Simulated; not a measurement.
With the unnamed program at the PBEsol level (PAW), Li2Se in the anti-fluorite structure (Fm-3m) relaxes to a = 5.945 Å. Li has 4 nearest neighbours from 2.57 Å (tetrahedral); Se has 8 nearest neighbours from 2.57 Å (cubic). Its formation energy from the elements is -1.26 eV/atom, with no fitted shifts.

It is gapped at this level: 2.82 eV (indirect). The valence maximum lies at Γ and the conduction minimum at X (3 equivalent valleys). The screened hybrid HSE06 puts the gap at 3.80 eV. Gap from PBEsol with spin–orbit coupling: 2.69 eV. Electrons at the band edge weigh 0.31, 0.31, 0.61 mₑ (principal values).

An equation-of-state fit gives a bulk modulus of 35.1 GPa.

Measured, for comparison: a (Å) 6.002 [temperature not stated; as given in Syrotyuk, Shved, Condensed Matter Physics (2015), arXiv:1510.06546] against 5.945; ΔH_f (eV/atom) -1.45 [room temperature; 298 K; as given in Yubo Zhang, Daniil A. Kitchaev, Julia Yang et al., npj Computational Materials (2018), doi:10.1038/s41524-018-0065-z] against -1.26. The calculation is for a static lattice.

Symmetry was held in the PBEsol relaxation. The references are the lowest solids computed at this level, not always the standard phases. Scalar-relativistic: spin–orbit coupling is off unless named, which matters more the heavier the elements.

Potentials: the later of the program's two PAW sets.
